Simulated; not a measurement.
Computed properties of HfO₂

HfO2:
```xyz
12
Lattice="5.0965 0.0000 0.0000 0.0000 5.1780 0.0000 -0.8806 0.0000 5.1968" Properties=species:S:1:pos:R:3 pbc="T T T"
Hf     0.7888     2.3666     3.6803
Hf     3.4270     2.8115     1.5165
Hf     2.9867     4.9556     4.1149
Hf     1.2292     0.2225     1.0819
O      1.4158     3.8411     5.0930
O      2.8001     1.3369     0.1038
O      2.3597     1.2521     2.7023
O      1.8561     3.9259     2.4946
O      0.0632     1.7473     1.7709
O      4.1527     3.4308     3.4259
O      4.5930     4.3363     0.8275
O     -0.3772     0.8418     4.3693
```

Space group P2_1/c (No. 14); conventional cell a = 5.096 Å, b = 5.178 Å, c = 5.271 Å, α = γ = 90.00°, β = 99.62°.

Method: PBEsol in a plane-wave PAW code. The cell and atoms are relaxed at this level. Other levels are named where they apply.

**Cell and energy**

```yaml
volume_per_atom: 11.43 Å³
density: 10.19 g/cm³
Formation energy from the elements (no fitted shifts): -3.52 eV/atom
```

**Electronic structure**

```yaml
band_gap: 3.97 eV (indirect)
valence_band_maximum: at Γ
conduction_band_minimum: at Y2 (k = 0.500, 0.000, 0.000 in fractions of the reciprocal vectors)
smallest_direct_gap_on_the_standard_path: 4.07 eV
electron_effective_mass: 0.97, 0.97, 3.4 mₑ (principal values)
hole_effective_mass: 1.9 along y, 2.5 along z (mₑ)
Gap with spin–orbit coupling: 3.97 eV
```

**Mechanics**

```yaml
Elastic constants (relaxed ions, GPa): C11 = 325, C22 = 422, C33 = 270, C12 = 173, C13 = 95.1, C23 = 160, C44 = 94.0, C55 = 95.7, C66 = 140, C15 = 48.0, C25 = -8.4, C35 = 13.0, C46 = -9.9
mechanical_stability: stable (all eigenvalues of C positive)
hill_bulk_and_shear_moduli: 196 and 101 GPa
Young's modulus: 258 GPa
Poisson's ratio: 0.28
debye_temperature_from_the_elastic_constants: 463 K
```

**Dielectric response**

```yaml
Electronic dielectric constant ε∞ (DFPT): 5.04 (xx), 5.07 (yy), 4.75 (zz)
Static dielectric constant ε0 (ions relaxed, cell fixed): 20.7 (xx), 18.8 (yy), 15.3 (zz)
Born charges (a third of the trace): Hf +5.15, O -2.60 to -2.55 e
```

**Phonons**

```yaml
Highest zone-centre frequency (without LO–TO term): 755 cm⁻¹
zone_centre_stability: no imaginary mode at Γ
```

Measured values beside these (the calculation is for a static lattice, so differences also hold thermal and zero-point effects unless the basis says static lattice):

| quantity | measured | PBEsol | basis and source |
|---|---|---|---|
| gap (eV) | 5.70 | 3.97 (3.97 with spin–orbit coupling) | temperature not stated; as given in Kamal Choudhary, Qin Zhang, Andrew C.E. Reid et al., Scientific Data (2018), arXiv:1804.01032 |

The cell was relaxed with PBEsol under the symmetry of its start. No spin polarisation was allowed. The references are the lowest solids computed at this level, not always the standard phases (solids in place of the gases). Spin–orbit coupling is left out wherever it is not named.

Potentials: the earlier of the program's two PAW sets. The files were generated under PBE; for other functionals the program regenerates the frozen cores, and for LDA and PBEsol the local potential too.
